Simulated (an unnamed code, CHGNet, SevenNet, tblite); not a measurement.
**Ladder of methods for the enthalpy of formation of tetradymite Sb2Te3**

Reference value: -0.117 ± 0.003 eV/atom (measured, 298 K, copied from a table, unchecked, no zero-point or thermal correction; as tabulated in Wang et al. (2021), doi:10.1038/s41598-021-94550-5).

| level (code) | value (eV/atom) | difference (eV/atom) |
|---|---|---|
| GFN1-xTB (tblite) | -0.748 ± 0.04 | -0.631 |
| CHGNet 0.3.0 | -0.359 | -0.242 |
| SevenNet-0 | -0.158 | -0.041 |
| SevenNet-l3i5 | -0.140 | -0.023 |
| LDA (unnamed code) | -0.119 | -0.002 |
| PBE (unnamed code) | -0.130 | -0.013 |
| PBEsol (unnamed code) | -0.123 | -0.006 |
| r²SCAN (unnamed code) | -0.132 | -0.015 |
| HSE06 (unnamed code) | -0.125 | -0.008 |

Leaving aside CHGNet 0.3.0 (doubt noted below): The reference is too small against the doubts on it for a ranking.

The reference isn't brought to a static lattice, while the calculations are for one, so the differences are not the levels' errors alone.  A ± on a computed value is a rough bar: the spread of its extrapolation, a floor set from checks against published values, or a statistical error. Density-functional levels without +SOC have no spin–orbit coupling, which shifts binding energies of heavy elements. GFN1-xTB: the method was fitted mainly to molecules. GFN1-xTB: the run uses a supercell at the zone centre in place of a k mesh. CHGNet 0.3.0: the cell has another shape than the first-principles one, perhaps another minimum in the same group. CHGNet 0.3.0: the energies of CHGNet 0.3.0 can hold anion corrections fitted to measured formation enthalpies. LDA: LDA has no dispersion term either, though it tends to give short spacings of layers, chains or molecules. PBE, r²SCAN: for a layered or molecular solid the relaxed cell lies over 5 % above the published volume, where the minimum can be shallow. PBE, r²SCAN: an element that serves as reference has a cell well above its measured volume. PBE, PBEsol, r²SCAN, HSE06: the cell comes from a level without a dispersion term, which matters for the spacing of layers, chains or molecules. Each level is taken at its own relaxed cell. Cutoffs and k meshes differ between the levels. The unnamed code's density-functional and Hartree–Fock values are scalar-relativistic unless marked +SOC, with PAW data made under PBE.

Machine-learned potentials (CHGNet 0.3.0, SevenNet-0, SevenNet-l3i5) are trained on DFT data: a solid inside that data is no test of them.

Differences are worked out from the printed values.

The unnamed code is an electronic-structure program.
